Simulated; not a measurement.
# AlH2+ (triplet): the correlation ladder at distance Al1–H2 = 5.942 Å, cc-pVTZ, part 2 of 2

Gaussian basis; cc-pVTZ, core rule «outside noble gas», up to 5 orbitals frozen. The steps go on from the part before.

**9. CASSCF and MRCISD+Q, 4 electrons in 4 orbitals**

Input file in.yaml:

```yaml
crystal:
  periodic: [false, false, false]
  atoms:
    - {symbol: Al, position_ang: [0.000000, -0.076616, -0.227174]}
    - {symbol: H, position_ang: [0.000000, 3.027130, 4.839790]}
    - {symbol: H, position_ang: [0.000000, -0.976195, 1.241417]}
basis:
  gaussian: {orbitals: cc-pVTZ}
total_charge: 1
magnetization: {spin_polarized: false, initial_magnetization: 2}
correlation: {method: fic_mrcisd_q, electrons: outside_noble_gas, active_space: {window: {electrons: 4, orbitals: 4}}}
```

The run is started by

```sh
dft run in.yaml --threads 1 --pin off --events-out ev --progress --plain --max-ram 2393MiB
```

Output, shortened:

```text
Functional definition: HF
  name "HF"
  cite "Fock, Z. Phys. 61, 126 (1930) doi:10.1007/BF01340294"
  parent pbe
[...]
357 factors; integrals over basis functions are off by at most 9.0e-4 eV
[...]
mean field -6603.84697865 eV, -242.6869002172 hartree, gradient 1.8e-6 eV, S^2 2.000000; 0 other end points of the search recorded, 0 dependent functions left out
reference -6603.84697865 eV, -242.6869002172 hartree; 8, 6 occupied and 54, 56 virtual orbitals, 357 factors
state -6604.47061782 eV, -242.7098185341 hartree
contracted CI cycle   1: correlation 0.00000000 eV, 0.0000000000 hartree, residual 6.31e0 eV
contracted CI cycle   2: correlation -0.74613703 eV, -0.0274200301 hartree, residual 2.02e0 eV
contracted CI cycle   3: correlation -0.80977783 eV, -0.0297587863 hartree, residual 5.81e-1 eV
contracted CI cycle   4: correlation -0.81625531 eV, -0.0299968293 hartree, residual 2.27e-1 eV
contracted CI cycle   5: correlation -0.81711958 eV, -0.0300285906 hartree, residual 8.09e-2 eV
contracted CI cycle   6: correlation -0.81722502 eV, -0.0300324656 hartree, residual 2.62e-2 eV
contracted CI cycle   7: correlation -0.81723592 eV, -0.0300328661 hartree, residual 8.47e-3 eV
contracted CI cycle   8: correlation -0.81723699 eV, -0.0300329055 hartree, residual 2.23e-3 eV
contracted CI cycle   9: correlation -0.81723706 eV, -0.0300329081 hartree, residual 6.15e-4 eV
state -6604.47061782 eV, -242.7098185341 hartree; corrected -6605.31144324 eV, -242.7407182983 hartree
Total energy: -6605.31144324 eV, -242.7407182983 hartree
```

Wall time 1.4 s (1 thread of Intel Xeon Platinum 8259CL at 2.50GHz, shared host).

From the report: 36 determinants; active occupations 1.96, 1.00, 1.00, 0.04.

**10. CASSCF and NEVPT2, 4 electrons in 4 orbitals**

Edit in.yaml of step 9 so:

```diff
@@ -10,2 +10,2 @@
 magnetization: {spin_polarized: false, initial_magnetization: 2}
-correlation: {method: fic_mrcisd_q, electrons: outside_noble_gas, active_space: {window: {electrons: 4, orbitals: 4}}}
+correlation: {method: sc_nevpt2, electrons: outside_noble_gas, active_space: {window: {electrons: 4, orbitals: 4}}}
```

Launched as before.

Output:

```text
Functional definition: HF
  name "HF"
  cite "Fock, Z. Phys. 61, 126 (1930) doi:10.1007/BF01340294"
  parent pbe
  exchange = exact_x
  correlation = 0
357 factors; integrals over basis functions are off by at most 9.0e-4 eV
mean field evaluation 1: about -6603.2404 eV, gradient 6.2e0 eV
mean field evaluation 2: about -6603.2411 eV, gradient 6.2e0 eV
mean field evaluation 4: about -6603.7779 eV, gradient 1.2e0 eV
mean field evaluation 8: about -6603.8448 eV, gradient 2.2e-1 eV
mean field evaluation 16: about -6603.8470 eV, gradient 1.8e-6 eV
mean field -6603.84697865 eV, -242.6869002172 hartree, gradient 1.8e-6 eV, S^2 2.000000; 0 other end points of the search recorded, 0 dependent functions left out
reference -6603.84697865 eV, -242.6869002172 hartree; 8, 6 occupied and 54, 56 virtual orbitals, 357 factors
state -6604.47061782 eV, -242.7098185341 hartree
state -6604.47061782 eV, -242.7098185341 hartree; corrected -6604.97380693 eV, -242.7283103926 hartree
Total energy: -6604.97380693 eV, -242.7283103926 hartree
```

It took 1.1 s on 1 thread of Intel Xeon Platinum 8259CL at 2.50GHz, shared host.

From the report: 36 determinants; active occupations 1.96, 1.00, 1.00, 0.04.

**11. CASSCF and MRCISD+Q, 4 electrons in 6 orbitals**

Edit in.yaml of step 10 so:

```diff
@@ -10,2 +10,2 @@
 magnetization: {spin_polarized: false, initial_magnetization: 2}
-correlation: {method: sc_nevpt2, electrons: outside_noble_gas, active_space: {window: {electrons: 4, orbitals: 4}}}
+correlation: {method: fic_mrcisd_q, electrons: outside_noble_gas, active_space: {window: {electrons: 4, orbitals: 6}, shells: [{species: Al, l: s, shell: 3}, {species: Al, l: p, shell: 3}, {species: H, l: s, shell: 1}]}}
```

Launched as before.

Output, shortened:

```text
Functional definition: HF
  name "HF"
  cite "Fock, Z. Phys. 61, 126 (1930) doi:10.1007/BF01340294"
  parent pbe
[...]
617 factors; integrals over basis functions are off by at most 1.4e-7 eV
[...]
mean field -6603.84698060 eV, -242.6869002888 hartree, gradient 2.2e-6 eV, S^2 2.000000; 0 other end points of the search recorded, 0 dependent functions left out
reference -6603.84698060 eV, -242.6869002888 hartree; 8, 6 occupied and 54, 56 virtual orbitals, 617 factors
state -6604.79184770 eV, -242.7216235144 hartree
contracted CI cycle   1: correlation 0.00000000 eV, 0.0000000000 hartree, residual 5.49e0 eV
contracted CI cycle   2: correlation -0.48102970 eV, -0.0176775154 hartree, residual 1.35e0 eV
contracted CI cycle   3: correlation -0.50551370 eV, -0.0185772859 hartree, residual 2.76e-1 eV
contracted CI cycle   4: correlation -0.50672241 eV, -0.0186217050 hartree, residual 7.35e-2 eV
contracted CI cycle   5: correlation -0.50678556 eV, -0.0186240259 hartree, residual 1.61e-2 eV
contracted CI cycle   6: correlation -0.50678897 eV, -0.0186241510 hartree, residual 3.88e-3 eV
contracted CI cycle   7: correlation -0.50678916 eV, -0.0186241580 hartree, residual 7.67e-4 eV
state -6604.79184770 eV, -242.7216235144 hartree; corrected -6605.30529478 eV, -242.7404923463 hartree
Total energy: -6605.30529478 eV, -242.7404923463 hartree
Checks for a lower state left out: starts, orbital_swaps
```

Run time: 1.7 s. Hardware: 1 thread of Intel Xeon Platinum 8259CL at 2.50GHz, shared host.

From the report: 125 determinants; active occupations 1.93, 1.00, 0.99, 0.04, 0.02, 0.02.

**12. CASSCF and NEVPT2, 4 electrons in 6 orbitals**

Input file in.yaml:

```yaml
crystal:
  periodic: [false, false, false]
  atoms:
    - {symbol: Al, position_ang: [0.000000, -0.076616, -0.227174]}
    - {symbol: H, position_ang: [0.000000, 3.027130, 4.839790]}
    - {symbol: H, position_ang: [0.000000, -0.976195, 1.241417]}
basis:
  gaussian: {orbitals: cc-pVTZ}
total_charge: 1
magnetization: {spin_polarized: false, initial_magnetization: 2}
correlation: {method: sc_nevpt2, electrons: outside_noble_gas, active_space: {window: {electrons: 4, orbitals: 6}, shells: [{species: Al, l: s, shell: 3}, {species: Al, l: p, shell: 3}, {species: H, l: s, shell: 1}]}}
```

Launched as before.

Output:

```text
Functional definition: HF
  name "HF"
  cite "Fock, Z. Phys. 61, 126 (1930) doi:10.1007/BF01340294"
  parent pbe
  exchange = exact_x
  correlation = 0
617 factors; integrals over basis functions are off by at most 1.4e-7 eV
mean field evaluation 1: about -6603.2402 eV, gradient 6.2e0 eV
mean field evaluation 2: about -6603.2409 eV, gradient 6.2e0 eV
mean field evaluation 4: about -6603.7779 eV, gradient 1.2e0 eV
mean field evaluation 8: about -6603.8448 eV, gradient 2.2e-1 eV
mean field evaluation 16: about -6603.8470 eV, gradient 2.2e-6 eV
mean field -6603.84698060 eV, -242.6869002888 hartree, gradient 2.2e-6 eV, S^2 2.000000; 0 other end points of the search recorded, 0 dependent functions left out
reference -6603.84698060 eV, -242.6869002888 hartree; 8, 6 occupied and 54, 56 virtual orbitals, 617 factors
state -6604.79184770 eV, -242.7216235144 hartree
state -6604.79184770 eV, -242.7216235144 hartree; corrected -6605.15639696 eV, -242.7350204523 hartree
Total energy: -6605.15639696 eV, -242.7350204523 hartree
Checks for a lower state left out: starts, orbital_swaps
```

It took 0.93 s on 1 thread of Intel Xeon Platinum 8259CL at 2.50GHz, shared host.

From the report: 125 determinants; active occupations 1.93, 1.00, 0.99, 0.04, 0.02, 0.02.

**13. Full CI**

Input file in.yaml:

```yaml
crystal:
  periodic: [false, false, false]
  atoms:
    - {symbol: Al, position_ang: [0.000000, -0.076616, -0.227174]}
    - {symbol: H, position_ang: [0.000000, 3.027130, 4.839790]}
    - {symbol: H, position_ang: [0.000000, -0.976195, 1.241417]}
basis:
  gaussian: {orbitals: cc-pVTZ}
total_charge: 1
magnetization: {spin_polarized: false, initial_magnetization: 2}
correlation: {method: fci, electrons: outside_noble_gas}
```

Launched as before.

Output:

```text
Functional definition: HF
  name "HF"
  cite "Fock, Z. Phys. 61, 126 (1930) doi:10.1007/BF01340294"
  parent pbe
  exchange = exact_x
  correlation = 0
617 factors; integrals over basis functions are off by at most 1.4e-7 eV
mean field evaluation 1: about -6603.2402 eV, gradient 6.2e0 eV
mean field evaluation 2: about -6603.2409 eV, gradient 6.2e0 eV
mean field evaluation 4: about -6603.7779 eV, gradient 1.2e0 eV
mean field evaluation 8: about -6603.8448 eV, gradient 2.2e-1 eV
mean field evaluation 16: about -6603.8470 eV, gradient 2.2e-6 eV
mean field -6603.84698060 eV, -242.6869002888 hartree, gradient 2.2e-6 eV, S^2 2.000000; 0 other end points of the search recorded, 0 dependent functions left out
5 core orbitals not correlated: weight in the atoms' cores, before any rotation towards them, 1.000 or more for the frozen orbitals, at most 0.000 for the correlated occupied ones
reference -6603.84698060 eV, -242.6869002888 hartree; 3, 1 occupied and 54, 56 virtual orbitals, 617 factors
state -6605.31279762 eV, -242.7407680706 hartree
Total energy: -6605.31279762 eV, -242.7407680706 hartree
```

Run time: 6.5 s. Hardware: 1 thread of Intel Xeon Platinum 8259CL at 2.50GHz, shared host; peak memory 0.27 GiB.

From the report: 1,292,040 determinants, symmetry A'.

**14. Natural occupations**

Natural occupations of the FCI state about the gap (report; correlated orbitals 1 to 10): 1.920, 1.000, 0.987, 0.034, 0.020, 0.020, 0.005, 0.005, 0.005, 0.002. The count of effectively unpaired electrons, Σ n²(2 − n)², is 2.03; a single determinant of this spin has 2.

**15. The ladder**

The yardstick is full CI for this spin, exact in this basis with these frozen cores. Rows without a time come out of other runs: HF, MP2 and CCSD of CCSD(T), CCSDT of CCSDT(Q), CASSCF and MRCISD of the multireference runs.

Differences are taken before rounding.

```csv
method,energy from the lowest RHF (meV),from FCI (meV),time
RHF,0.0,+1465.8,
UHF,-177.6,+1288.3,
RMP2,-1033.4,+432.4,
UMP2,-1065.7,+400.1,
CISD,-1427.5,+38.3,1.1 s
RCCSD,-1432.0,+33.8,
UCCSD,-1443.5,+22.3,
RCCSD(T),-1457.6,+8.3,1.3 s
UCCSD(T),-1460.0,+5.8,1.1 s
BCCD(T),-1458.5,+7.3,1.6 s
RCCSDT,-1465.8,0.0,
UCCSDT,-1467.1,-1.3,
RCCSDT(Q),-1465.8,0.0,12 s
UCCSDT(Q),-1467.1,-1.3,12 s
CASSCF pair,-623.6,+842.2,
NEVPT2 pair,-1126.8,+339.0,1.1 s
MRCISD pair,-1440.9,+24.9,
MRCISD+Q pair,-1464.5,+1.4,1.4 s
CASSCF valence,-944.9,+520.9,
NEVPT2 valence,-1309.4,+156.4,0.93 s
MRCISD valence,-1451.7,+14.2,
MRCISD+Q valence,-1458.3,+7.5,1.7 s
FCI,-1465.8,0,6.5 s
```

Among the levels timed on like hardware and quicker than the yardstick, those that no quicker one beats, quickest first: NEVPT2 valence (0.93 s, +156.4 meV); UCCSD(T) (1.1 s, +5.8 meV); MRCISD+Q pair (1.4 s, +1.4 meV).

**16. Summary of results**

The summary covers parts 1 to 2.

| quantity | value |
| --- | --- |
| FCI below the RHF energy | -1.4658 eV |
| RMP2 from FCI | +432.4 meV |
| UMP2 from FCI | +400.1 meV |
| RCCSD from FCI | +33.8 meV |
| RCCSD(T) from FCI | +8.3 meV |
| UCCSD(T) from FCI | +5.8 meV |
| RCCSDT(Q) from FCI | 0.0 meV |
| UCCSDT(Q) from FCI | -1.3 meV |
| NEVPT2 pair from FCI | +339.0 meV |
| MRCISD+Q pair from FCI | +1.4 meV |
| NEVPT2 valence from FCI | +156.4 meV |
| levels within 1 kcal/mol (43 meV) | CISD, RCCSD, UCCSD, RCCSD(T), UCCSD(T), BCCD(T), RCCSDT, UCCSDT, RCCSDT(Q), UCCSDT(Q), MRCISD pair, MRCISD+Q pair, MRCISD valence, MRCISD+Q valence |
| T1 diagnostic | 0.050 |
| effectively unpaired electrons | 2.03 |

In words: RCCSD(T) lands +8.3 meV from the yardstick (0.6 % of the correlation energy). The occupations are near whole numbers, but T1 = 0.050 shows that the orbitals relax strongly. Of the multireference levels listed MRCISD+Q pair comes nearest in total energy (+1.4 meV), which doesn't show that its space is the better one. These misses are within one basis, not against nature; the frozen cores of restricted and unrestricted runs differ, which can shift their rows.

MRCISD+Q pair reaches 1.4 meV from the reference in 1.4 s, where FCI took 6.5 s; the quickest level in the cost chart, NEVPT2 valence, takes 0.93 s and misses by 156.4 meV.
